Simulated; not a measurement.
Screening note. The pitch of a micro-beam scales with √(E/ρ), and the ratio of shear to bulk modulus hints at brittleness.

The yardstick is TiN. A doubly clamped beam 10 μm long and 100 nm thick, first flexural mode, no residual stress.

Methods, by column: K, G: PBE, elastic tensor, Hill average; density, volume per atom: PBE, relaxed cell.

Runs started from generated or typed cells of the structure named: 3C-SiC; cubic BN. Of the phases: C49 TiSi2 is the metastable form in films. Over 15 meV/atom above the lowest phase of their formula at hand: cubic BN (60 meV/atom above a layered form, by r²SCAN without a dispersion term, so that the order of the two phases is not settled by it). Spin–orbit coupling is left out unless named.

Definitions used: Pugh ratio k = G/K (over about 0.57 points to brittle, under it to ductile behaviour); E = 9KG/(3K + G); bar speed = √(E/ρ); f = 1.028 √(E/ρ) t/L², in MHz for km/s, nm and μm.

```csv
crystal,K (GPa),G (GPa),density (g/cm³),V (Å³/atom),measured K (GPa),k = G/K,E (GPa),bar speed (km/s),beam frequency (MHz)
3C-SiC,213,186,3.17,10.50,225,0.87,432.2,11.68,12.0
"TiN (rock salt), reference",277,187,5.37,9.57,–,0.68,457.9,9.23,9.49
CaO (rock salt),106,74.2,3.30,14.09,113,[?],[?],[?],[?]
TiSi2 (Cmcm),130,106,4.01,14.35,–,0.82,250,7.90,8.12
cubic BN,371,381,3.46,5.95,400,[?],[?],[?],[?]
```

**Question.** Fill in the missing entries.

**Answer.** 
- cubic BN: k = 381/371 = 1.03; E = 9 × 371 × 381/(3 × 371 + 381) = 851.5 GPa; bar speed: √(851.5/3.46) = 15.69 km/s; f = 1.028 × 15.69 × 100/10² = 16.1 MHz.
- CaO: k = 74.2/106 = 0.70; E = 9 × 106 × 74.2/(3 × 106 + 74.2) = 180 GPa; bar speed: √(180/3.30) = 7.39 km/s; f = 1.028 × 7.39 × 100/10² = 7.60 MHz.

In order of beam frequency, highest first: cubic BN (16.1 ± 0.71), 3C-SiC (12.0 ± 0.54), TiN (9.49 ± 0.44), TiSi2 (8.12 ± 0.37), CaO (7.60 ± 0.35). The ± follows from allowances picked for this note (K 10 %, G 10 %, density 4 %), carried to first order and added in quadrature; ≈ joins neighbours closer than their two ± added in quadrature. At the edge of that rule, so that a last digit could turn the call: CaO and TiSi2. 2 of the 4 others clearly beat the reference on this figure.

K, computed minus measured: 3C-SiC −5 %, CaO −6 %, cubic BN −7 %.

Polycrystal averages of solids that hold B, C, N, O or Si, with a universal anisotropy index under 0.8. Film stress and anchors shift real frequencies, and Pugh's ratio is a rule of thumb. Where several phases of a formula are at hand, those over 0.1 eV/atom above the lowest were not drawn (by r²SCAN where it compared them, else by the largest value; a layered or molecular lowest phase counts only with a dispersion term); other phases could lie lower still. Each row is the phase named, which need not be the stable one under ambient conditions. The rows are a sample and no shortlist: familiar crystals first, some related and some not, whatever their agreement with measurement; tables with many equal figures were not kept. Limits of the draw: G over 60 GPa and over half of K, three elements at most and B, C, N, O or Si among them, no carbonates, anisotropy index under 0.8; for moduli and speeds, an anisotropy index under 2.5, no layered crystals; no unfamiliar magnets, and cubic perovskites only if shown or known to be stable. As a rule kept out of such tables: 4f compounds, open-shell compounds run without a Hubbard term, cells found unstable in the tests at hand, cells close to a higher symmetry, and runs set to a pressure or over 12 % in volume from the crystal's fullest run. A dash marks a value that is not given here.

A measured value of the kinds listed is shown where the reference table holds a checked lead value of that kind for the structure, not marked there as doubtful, approximate or recalled, whatever its agreement with ours; values from the Materials Project, the COD, web pages and sources after 2024 are not used, and direct gaps only where our runs find the gap direct. Sources of the measured entries: 3C-SiC K (from single-crystal Cij; temperature not stated), cubic BN K (from single-crystal Cij; temperature not stated), as given in Råsander et al. 2015, arXiv:1505.02379. CaO K (temperature not stated), as given in Toher et al. 2017, arXiv:1611.05714. Differences from them hold thermal and zero-point effects unless the basis says static lattice.
